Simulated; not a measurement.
# SiPN (singlet): B2PLYP, RKS PBE0, RPA-PBE over vertical spin and charge gaps and displaced geometries, cc-pVDZ

How well do these functionals follow the top wave-function level for SiPN (singlet) over vertical spin and charge gaps and displaced geometries?

The runs use an electronic-structure code, Gaussian basis; cc-pVDZ, all electrons in the functionals, frozen cores in the correlation of double hybrids and RPA.

The runs, in order: B2PLYP, RKS PBE0, RPA-PBE, at charge 0, singlet; charge 0, triplet; charge 1, doublet; displaced geometry v1; displaced geometry v2 (not every functional at every point).

16 further runs of the same task are left out: 10 that didn't finish, 6 set aside as unsound or not needed.

## 1. What is computed

The geometry is a PBE0/def2-TZVP stationary point (not a proven minimum).

3 atoms, charge 0, spin multiplicity 1.

Atoms are counted from 1 here; the program's logs count them from 0.

Bond lengths: N1–Si2 1.608 Å, Si2–P3 2.062 Å. Angles: N1–Si2–P3 180.0°.

No dispersion term is added.

The geometry shown and the zero of energy belong to the point charge 0, singlet. The yardstick, UCCSD(T), and other wave-function levels (R restricted, U unrestricted, valence and pair active spaces) come from earlier runs.

## 2. B2PLYP, charge 0, singlet

File in.yaml:

```yaml
crystal:
  periodic: [false, false, false]
  atoms:
    - {symbol: N, position_ang: [0.000000, 0.000000, 1.759600]}
    - {symbol: Si, position_ang: [0.000000, 0.000000, 0.151300]}
    - {symbol: P, position_ang: [0.000000, 0.000000, -1.910900]}
basis:
  gaussian: {orbitals: cc-pVDZ}
magnetization: {spin_polarized: true, initial_magnetization: 0}
hamiltonian: {xc: {name: B2PLYP}}
correlation: {electrons: outside_noble_gas}
```

Started as:

```bash
$ dft run in.yaml --threads 1 --pin off --events-out ev --progress --plain --max-ram 2393MiB
```

The log of the run:

```text
Functional definition: B2PLYP
  name "B2PLYP"
  cite "Grimme, J. Chem. Phys. 124, 034108 (2006) doi:10.1063/1.2148954"
  cite "Becke, Phys. Rev. A 38, 3098 (1988) doi:10.1103/PhysRevA.38.3098"
  cite "Lee, Yang & Parr, Phys. Rev. B 37, 785 (1988) doi:10.1103/PhysRevB.37.785"
  parameter a = 0.53
  parameter c = 0.27
  exchange = (1 - a)*b88_x + a*exact_x
  correlation = (1 - c)*lyp_c + c*(mp2_os + mp2_ss)
513 factors; integrals over basis functions are off by at most 7.2e-4 eV
mean field evaluation 1: about -18625.8918 eV, gradient 4.7e1 eV
mean field evaluation 2: about -18626.0339 eV, gradient 4.7e1 eV
mean field evaluation 4: about -18637.4014 eV, gradient 1.2e1 eV
mean field evaluation 8: about -18639.1589 eV, gradient 6.8e-1 eV
mean field evaluation 16: about -18639.1755 eV, gradient 1.5e-3 eV
mean field evaluation 32: about -18639.8738 eV, gradient 1.5e0 eV
mean field evaluation 64: about -18640.1952 eV, gradient 7.9e-1 eV
mean field evaluation 96: about -18640.0732 eV, gradient 3.0e0 eV
mean field evaluation 128: about -18640.0781 eV, gradient 1.8e0 eV
mean field evaluation 160: about -18616.5670 eV, gradient 1.7e1 eV
mean field -18640.31884886 eV, -685.0190828336 hartree, gradient 2.7e-6 eV, S^2 1.068527; 11 other end points of the search recorded, 0 dependent functions left out
11 core orbitals not correlated: weight in the atoms' cores, before any rotation towards them, 1.000 or more for the frozen orbitals, at most 0.000 for the correlated occupied ones
reference -18640.31897343 eV, -685.0190874117 hartree; 7, 7 occupied and 32, 32 virtual orbitals, 513 factors
second order -11.58878692 eV of doubles, -0.00000000 eV of singles
Total energy: -18643.44794590 eV, -685.1340750290 hartree
```

It took 13 s on 1 thread of Arm Neoverse V2, shared host.

From the report: ⟨S²⟩ of the determinant 1.069 (pure singlet: 0.00). The determinant is far from a pure spin state, so its energy mixes those of several spin states (harmless only where they are near-degenerate, as at dissociation).

## 3. B2PLYP, charge 0, triplet

in.yaml, as its differences from that of step 2:

```diff
@@ -8,3 +8,3 @@
   gaussian: {orbitals: cc-pVDZ}
-magnetization: {spin_polarized: true, initial_magnetization: 0}
+magnetization: {spin_polarized: true, initial_magnetization: 2}
 hamiltonian: {xc: {name: B2PLYP}}
```

Launched as before.

The log of the run:

```text
Functional definition: B2PLYP
  name "B2PLYP"
  cite "Grimme, J. Chem. Phys. 124, 034108 (2006) doi:10.1063/1.2148954"
  cite "Becke, Phys. Rev. A 38, 3098 (1988) doi:10.1103/PhysRevA.38.3098"
  cite "Lee, Yang & Parr, Phys. Rev. B 37, 785 (1988) doi:10.1103/PhysRevB.37.785"
  parameter a = 0.53
  parameter c = 0.27
  exchange = (1 - a)*b88_x + a*exact_x
  correlation = (1 - c)*lyp_c + c*(mp2_os + mp2_ss)
513 factors; integrals over basis functions are off by at most 7.2e-4 eV
mean field evaluation 1: about -18627.8138 eV, gradient 4.6e1 eV
mean field evaluation 2: about -18627.9675 eV, gradient 4.6e1 eV
mean field evaluation 4: about -18638.5330 eV, gradient 1.2e1 eV
mean field evaluation 8: about -18640.6842 eV, gradient 1.9e0 eV
mean field evaluation 16: about -18640.7780 eV, gradient 5.4e-3 eV
mean field evaluation 32: about -18640.7780 eV, gradient 8.4e-6 eV
mean field evaluation 64: about -18640.5458 eV, gradient 1.9e0 eV
mean field evaluation 96: about -18620.6221 eV, gradient 8.2e0 eV
mean field -18640.77800539 eV, -685.0359565251 hartree, gradient 3.0e-6 eV, S^2 2.364592; 7 other end points of the search recorded, 0 dependent functions left out
11 core orbitals not correlated: weight in the atoms' cores, before any rotation towards them, 1.000 or more for the frozen orbitals, at most 0.000 for the correlated occupied ones
reference -18640.77813255 eV, -685.0359611981 hartree; 8, 6 occupied and 31, 33 virtual orbitals, 513 factors
second order -11.15283163 eV of doubles, -0.00000000 eV of singles
Total energy: -18643.78939709 eV, -685.1466231288 hartree
```

Wall time 6.5 s (1 thread of Arm Neoverse V2, shared host).

From the report: ⟨S²⟩ of the determinant 2.365 (pure triplet: 2.00).

From charge 0, singlet: -7.9 kcal/mol.

## 4. B2PLYP, charge 1, doublet

in.yaml, as its differences from that of step 3:

```diff
@@ -8,3 +8,4 @@
   gaussian: {orbitals: cc-pVDZ}
-magnetization: {spin_polarized: true, initial_magnetization: 2}
+total_charge: 1
+magnetization: {spin_polarized: true, initial_magnetization: 1}
 hamiltonian: {xc: {name: B2PLYP}}
```

The command is unchanged.

The log of the run:

```text
Functional definition: B2PLYP
  name "B2PLYP"
  cite "Grimme, J. Chem. Phys. 124, 034108 (2006) doi:10.1063/1.2148954"
  cite "Becke, Phys. Rev. A 38, 3098 (1988) doi:10.1103/PhysRevA.38.3098"
  cite "Lee, Yang & Parr, Phys. Rev. B 37, 785 (1988) doi:10.1103/PhysRevB.37.785"
  parameter a = 0.53
  parameter c = 0.27
  exchange = (1 - a)*b88_x + a*exact_x
  correlation = (1 - c)*lyp_c + c*(mp2_os + mp2_ss)
513 factors; integrals over basis functions are off by at most 7.2e-4 eV
mean field evaluation 1: about -18599.7063 eV, gradient 7.0e1 eV
mean field evaluation 2: about -18599.8928 eV, gradient 6.9e1 eV
mean field evaluation 4: about -18627.5702 eV, gradient 1.8e1 eV
mean field evaluation 8: about -18630.3321 eV, gradient 2.4e0 eV
mean field evaluation 16: about -18631.3149 eV, gradient 6.1e-1 eV
mean field evaluation 32: about -18630.8056 eV, gradient 1.3e0 eV
mean field evaluation 64: about -18630.9905 eV, gradient 7.1e-1 eV
mean field evaluation 96: about -18631.2723 eV, gradient 3.2e-1 eV
mean field evaluation 128: about -18630.9935 eV, gradient 1.1e0 eV
mean field evaluation 160: about -18630.8912 eV, gradient 2.6e-3 eV
mean field evaluation 192: about -18612.0847 eV, gradient 1.2e1 eV
mean field -18631.39130624 eV, -684.6910016937 hartree, gradient 3.2e-6 eV, S^2 1.825818; 14 other end points of the search recorded, 0 dependent functions left out
11 core orbitals not correlated: weight in the atoms' cores, before any rotation towards them, 1.000 or more for the frozen orbitals, at most 0.000 for the correlated occupied ones
reference -18631.39142489 eV, -684.6910060541 hartree; 7, 6 occupied and 32, 33 virtual orbitals, 513 factors
second order -9.59313428 eV of doubles, -0.00000000 eV of singles
Total energy: -18633.98157115 eV, -684.7861921733 hartree
```

Run time: 15 s. Hardware: 1 thread of Arm Neoverse V2, shared host.

From the report: ⟨S²⟩ of the determinant 1.826 (pure doublet: 0.75). The determinant is far from a pure spin state, so its energy mixes those of several spin states (harmless only where they are near-degenerate, as at dissociation).

From charge 0, singlet: +218.3 kcal/mol.

## 5. B2PLYP, displaced geometry v2

File in.yaml:

```yaml
crystal:
  periodic: [false, false, false]
  atoms:
    - {symbol: N, position_ang: [0.084376, 0.005225, 1.754598]}
    - {symbol: Si, position_ang: [-0.080498, 0.013599, 0.157891]}
    - {symbol: P, position_ang: [-0.003878, -0.018825, -1.912489]}
basis:
  gaussian: {orbitals: cc-pVDZ}
magnetization: {spin_polarized: true, initial_magnetization: 0}
hamiltonian: {xc: {name: B2PLYP}}
correlation: {electrons: outside_noble_gas}
```

Same command.

The log of the run:

```text
Functional definition: B2PLYP
  name "B2PLYP"
  cite "Grimme, J. Chem. Phys. 124, 034108 (2006) doi:10.1063/1.2148954"
  cite "Becke, Phys. Rev. A 38, 3098 (1988) doi:10.1103/PhysRevA.38.3098"
  cite "Lee, Yang & Parr, Phys. Rev. B 37, 785 (1988) doi:10.1103/PhysRevB.37.785"
  parameter a = 0.53
  parameter c = 0.27
  exchange = (1 - a)*b88_x + a*exact_x
  correlation = (1 - c)*lyp_c + c*(mp2_os + mp2_ss)
513 factors; integrals over basis functions are off by at most 6.9e-4 eV
mean field evaluation 1: about -18625.8692 eV, gradient 4.7e1 eV
mean field evaluation 2: about -18626.0107 eV, gradient 4.7e1 eV
mean field evaluation 4: about -18637.1947 eV, gradient 1.3e1 eV
mean field evaluation 8: about -18639.1542 eV, gradient 6.8e-1 eV
mean field evaluation 16: about -18639.1698 eV, gradient 2.0e-3 eV
mean field evaluation 32: about -18639.1980 eV, gradient 4.7e-1 eV
mean field evaluation 64: about -18640.3052 eV, gradient 1.4e-4 eV
mean field evaluation 96: about -18640.3047 eV, gradient 5.2e-2 eV
mean field evaluation 128: about -18640.3047 eV, gradient 6.7e-2 eV
mean field evaluation 160: about -18639.9064 eV, gradient 9.3e-2 eV
mean field evaluation 192: about -18640.3051 eV, gradient 3.6e-3 eV
mean field evaluation 224: about -18640.3051 eV, gradient 6.5e-4 eV
mean field evaluation 256: about -18640.3037 eV, gradient 1.1e-1 eV
mean field evaluation 288: about -18640.2990 eV, gradient 5.5e-1 eV
mean field evaluation 320: about -18608.1685 eV, gradient 3.8e1 eV
mean field evaluation 352: about -18636.1753 eV, gradient 4.3e0 eV
mean field evaluation 384: about -18640.3042 eV, gradient 1.8e-2 eV
mean field evaluation 416: about -18640.3052 eV, gradient 4.9e-11 eV
mean field -18640.30515548 eV, -685.0185796111 hartree, gradient 4.9e-11 eV, S^2 1.076382; 13 other end points of the search recorded, 0 dependent functions left out
11 core orbitals not correlated: weight in the atoms' cores, before any rotation towards them, 1.000 or more for the frozen orbitals, at most 0.000 for the correlated occupied ones
reference -18640.30528034 eV, -685.0185841999 hartree; 7, 7 occupied and 32, 32 virtual orbitals, 513 factors
second order -11.61260446 eV of doubles, -0.00000000 eV of singles
Total energy: -18643.44068354 eV, -685.1338081423 hartree
```

Wall time 1.9 min (1 thread of Arm Neoverse V2, shared host).

From the report: ⟨S²⟩ of the determinant 1.076 (pure singlet: 0.00). The determinant is far from a pure spin state, so its energy mixes those of several spin states (harmless only where they are near-degenerate, as at dissociation).

From charge 0, singlet: +0.2 kcal/mol.

## 6. RKS PBE0, charge 0, singlet

File in.yaml:

```yaml
crystal:
  periodic: [false, false, false]
  atoms:
    - {symbol: N, position_ang: [0.000000, 0.000000, 1.759600]}
    - {symbol: Si, position_ang: [0.000000, 0.000000, 0.151300]}
    - {symbol: P, position_ang: [0.000000, 0.000000, -1.910900]}
basis:
  gaussian: {orbitals: cc-pVDZ}
hamiltonian: {xc: {name: PBE0}}
```

Launched as before.

The log of the run:

```text
Functional definition: PBE0
  name "PBE0"
  cite "Adamo & Barone, J. Chem. Phys. 110, 6158 (1999) doi:10.1063/1.478522"
  cite "Perdew, Burke & Ernzerhof, Phys. Rev. Lett. 77, 3865 (1996) doi:10.1103/PhysRevLett.77.3865"
  parent pbe
  parameter a = 0.25
  parameter kappa = 0.804
  parameter beta = 0.06672455060314922
  exchange = (1 - a)*pbe_x(kappa = kappa, mu = beta*pi^2/3) + a*exact_x
  correlation = pbe_c(beta = beta)
513 factors; integrals over basis functions are off by at most 7.2e-4 eV
mean field evaluation 1: about -18625.9869 eV, gradient 7.5e1 eV
mean field evaluation 2: about -18445.0447 eV, gradient 1.8e2 eV
mean field evaluation 4: about -18633.2879 eV, gradient 4.8e1 eV
mean field evaluation 8: about -18642.2355 eV, gradient 1.2e0 eV
mean field evaluation 16: about -18642.3226 eV, gradient 8.0e-4 eV
mean field evaluation 32: about -18642.3226 eV, gradient 1.3e-3 eV
mean field -18642.32257275 eV, -685.0927183286 hartree, gradient 4.2e-5 eV, S^2 0.000000; 2 other end points of the search recorded, 0 dependent functions left out
reference -18642.32259180 eV, -685.0927190287 hartree; 18, 18 occupied and 32, 32 virtual orbitals, 513 factors
Total energy: -18642.32259180 eV, -685.0927190287 hartree
```

Wall time 1.7 s (1 thread of Arm Neoverse V2, shared host).

## 7. RKS PBE0, displaced geometry v1

File in.yaml:

```yaml
crystal:
  periodic: [false, false, false]
  atoms:
    - {symbol: N, position_ang: [-0.015433, -0.009008, 1.781240]}
    - {symbol: Si, position_ang: [-0.016266, -0.025151, 0.161787]}
    - {symbol: P, position_ang: [0.031698, 0.034159, -1.943027]}
basis:
  gaussian: {orbitals: cc-pVDZ}
hamiltonian: {xc: {name: PBE0}}
```

Launched as before.

The log of the run:

```text
Functional definition: PBE0
  name "PBE0"
  cite "Adamo & Barone, J. Chem. Phys. 110, 6158 (1999) doi:10.1063/1.478522"
  cite "Perdew, Burke & Ernzerhof, Phys. Rev. Lett. 77, 3865 (1996) doi:10.1103/PhysRevLett.77.3865"
  parent pbe
  parameter a = 0.25
  parameter kappa = 0.804
  parameter beta = 0.06672455060314922
  exchange = (1 - a)*pbe_x(kappa = kappa, mu = beta*pi^2/3) + a*exact_x
  correlation = pbe_c(beta = beta)
513 factors; integrals over basis functions are off by at most 6.9e-4 eV
mean field evaluation 1: about -18625.8497 eV, gradient 7.5e1 eV
mean field evaluation 2: about -18441.8411 eV, gradient 1.8e2 eV
mean field evaluation 4: about -18632.5678 eV, gradient 4.9e1 eV
mean field evaluation 8: about -18642.2397 eV, gradient 1.2e0 eV
mean field evaluation 16: about -18642.3236 eV, gradient 3.1e-3 eV
mean field evaluation 32: about -18642.3227 eV, gradient 1.3e-3 eV
mean field evaluation 64: about -18642.3233 eV, gradient 6.0e-3 eV
mean field -18642.32361545 eV, -685.0927566471 hartree, gradient 2.7e-6 eV, S^2 0.000000; 4 other end points of the search recorded, 0 dependent functions left out
reference -18642.32363450 eV, -685.0927573471 hartree; 18, 18 occupied and 32, 32 virtual orbitals, 513 factors
Total energy: -18642.32363450 eV, -685.0927573471 hartree
```

Run time: 8 s. Hardware: 1 thread of Arm Neoverse V2, shared host.

From charge 0, singlet: 0.0 kcal/mol.

## 8. RKS PBE0, displaced geometry v2

File in.yaml:

```yaml
crystal:
  periodic: [false, false, false]
  atoms:
    - {symbol: N, position_ang: [0.084376, 0.005225, 1.754598]}
    - {symbol: Si, position_ang: [-0.080498, 0.013599, 0.157891]}
    - {symbol: P, position_ang: [-0.003878, -0.018825, -1.912489]}
basis:
  gaussian: {orbitals: cc-pVDZ}
hamiltonian: {xc: {name: PBE0}}
```

Launched as before.

The log of the run:

```text
Functional definition: PBE0
  name "PBE0"
  cite "Adamo & Barone, J. Chem. Phys. 110, 6158 (1999) doi:10.1063/1.478522"
  cite "Perdew, Burke & Ernzerhof, Phys. Rev. Lett. 77, 3865 (1996) doi:10.1103/PhysRevLett.77.3865"
  parent pbe
  parameter a = 0.25
  parameter kappa = 0.804
  parameter beta = 0.06672455060314922
  exchange = (1 - a)*pbe_x(kappa = kappa, mu = beta*pi^2/3) + a*exact_x
  correlation = pbe_c(beta = beta)
513 factors; integrals over basis functions are off by at most 6.9e-4 eV
mean field evaluation 1: about -18625.9597 eV, gradient 7.5e1 eV
mean field evaluation 2: about -18449.1968 eV, gradient 1.8e2 eV
mean field evaluation 4: about -18632.4873 eV, gradient 4.9e1 eV
mean field evaluation 8: about -18642.2276 eV, gradient 1.5e0 eV
mean field evaluation 16: about -18642.3171 eV, gradient 3.0e-3 eV
mean field evaluation 32: about -18642.3059 eV, gradient 3.1e-1 eV
mean field evaluation 64: about -18642.3167 eV, gradient 2.1e-1 eV
mean field -18642.31707797 eV, -685.0925163990 hartree, gradient 1.1e-6 eV, S^2 0.000000; 4 other end points of the search recorded, 0 dependent functions left out
reference -18642.31709707 eV, -685.0925171010 hartree; 18, 18 occupied and 32, 32 virtual orbitals, 513 factors
Total energy: -18642.31709707 eV, -685.0925171010 hartree
```

Run time: 4.4 s. Hardware: 1 thread of Arm Neoverse V2, shared host.

From charge 0, singlet: +0.1 kcal/mol.

## 9. RPA-PBE, charge 0, singlet

File in.yaml:

```yaml
crystal:
  periodic: [false, false, false]
  atoms:
    - {symbol: N, position_ang: [0.000000, 0.000000, 1.759600]}
    - {symbol: Si, position_ang: [0.000000, 0.000000, 0.151300]}
    - {symbol: P, position_ang: [0.000000, 0.000000, -1.910900]}
basis:
  gaussian: {orbitals: cc-pVDZ}
magnetization: {spin_polarized: true, initial_magnetization: 0}
hamiltonian: {xc: {name: PBE}}
correlation: {method: rpa, electrons: outside_noble_gas}
```

Launched as before.

The log of the run:

```text
Functional definition: PBE
  name "PBE"
  cite "Perdew, Burke & Ernzerhof, Phys. Rev. Lett. 77, 3865 (1996) doi:10.1103/PhysRevLett.77.3865"
  parent pbe
  parameter kappa = 0.804
  parameter beta = 0.06672455060314922
  exchange = pbe_x(kappa = kappa, mu = beta*pi^2/3)
  correlation = pbe_c(beta = beta)
513 factors; integrals over basis functions are off by at most 7.2e-4 eV
mean field evaluation 1: about -18620.2209 eV, gradient 6.1e1 eV
mean field evaluation 2: about -18620.2164 eV, gradient 6.1e1 eV
mean field evaluation 4: about -18637.5391 eV, gradient 2.1e1 eV
mean field evaluation 8: about -18641.4704 eV, gradient 3.0e0 eV
mean field evaluation 16: about -18641.5380 eV, gradient 2.6e-2 eV
mean field evaluation 32: about -18642.2729 eV, gradient 1.7e-2 eV
mean field evaluation 64: about -18641.5407 eV, gradient 6.9e-3 eV
mean field evaluation 96: about -18642.2729 eV, gradient 8.1e-4 eV
mean field evaluation 128: about -18641.5394 eV, gradient 1.7e-1 eV
mean field evaluation 160: about -18640.6086 eV, gradient 8.8e-1 eV
mean field evaluation 192: about -18640.4696 eV, gradient 8.3e-1 eV
mean field evaluation 224: about -18641.5839 eV, gradient 2.0e-1 eV
mean field evaluation 256: about -18617.6516 eV, gradient 2.6e1 eV
mean field -18642.27293847 eV, -685.0908943024 hartree, gradient 2.8e-6 eV, S^2 1.017839; 15 other end points of the search recorded, 0 dependent functions left out
11 core orbitals not correlated: weight in the atoms' cores, before any rotation towards them, 1.000 or more for the frozen orbitals, at most 0.000 for the correlated occupied ones
reference -18610.06255654 eV, -683.9071845994 hartree; 7, 7 occupied and 32, 32 virtual orbitals, 513 factors
Total energy: -18626.23018660 eV, -684.5013340451 hartree
```

It took 17 s on 1 thread of Arm Neoverse V2, shared host.

From the report: ⟨S²⟩ of the determinant 1.018 (pure singlet: 0.00). The determinant is far from a pure spin state, so its energy mixes those of several spin states (harmless only where they are near-degenerate, as at dissociation).

## 10. RPA-PBE, charge 0, triplet

in.yaml, as its differences from that of step 9:

```diff
@@ -8,3 +8,3 @@
   gaussian: {orbitals: cc-pVDZ}
-magnetization: {spin_polarized: true, initial_magnetization: 0}
+magnetization: {spin_polarized: true, initial_magnetization: 2}
 hamiltonian: {xc: {name: PBE}}
```

Launched as before.

The log of the run:

```text
Functional definition: PBE
  name "PBE"
  cite "Perdew, Burke & Ernzerhof, Phys. Rev. Lett. 77, 3865 (1996) doi:10.1103/PhysRevLett.77.3865"
  parent pbe
  parameter kappa = 0.804
  parameter beta = 0.06672455060314922
  exchange = pbe_x(kappa = kappa, mu = beta*pi^2/3)
  correlation = pbe_c(beta = beta)
513 factors; integrals over basis functions are off by at most 7.2e-4 eV
mean field evaluation 1: about -18621.7914 eV, gradient 6.1e1 eV
mean field evaluation 2: about -18621.7878 eV, gradient 6.1e1 eV
mean field evaluation 4: about -18637.8533 eV, gradient 2.7e1 eV
mean field evaluation 8: about -18642.1878 eV, gradient 7.2e0 eV
mean field evaluation 16: about -18642.5442 eV, gradient 2.5e-3 eV
mean field evaluation 32: about -18640.7374 eV, gradient 1.0e-4 eV
mean field evaluation 64: about -18640.7516 eV, gradient 7.6e-1 eV
mean field evaluation 96: about -18607.1480 eV, gradient 4.2e1 eV
mean field evaluation 128: about -18641.1376 eV, gradient 1.2e1 eV
mean field -18642.54417758 eV, -685.1008621559 hartree, gradient 2.0e-6 eV, S^2 2.056090; 11 other end points of the search recorded, 0 dependent functions left out
11 core orbitals not correlated: weight in the atoms' cores, before any rotation towards them, 1.000 or more for the frozen orbitals, at most 0.000 for the correlated occupied ones
reference -18610.80782738 eV, -683.9345727975 hartree; 8, 6 occupied and 31, 33 virtual orbitals, 513 factors
Total energy: -18626.51421372 eV, -684.5117718495 hartree
```

It took 8 s on 1 thread of Arm Neoverse V2, shared host.

From the report: ⟨S²⟩ of the determinant 2.056 (pure triplet: 2.00).

From charge 0, singlet: -6.5 kcal/mol.

(Part 1 of 2 ends here.)
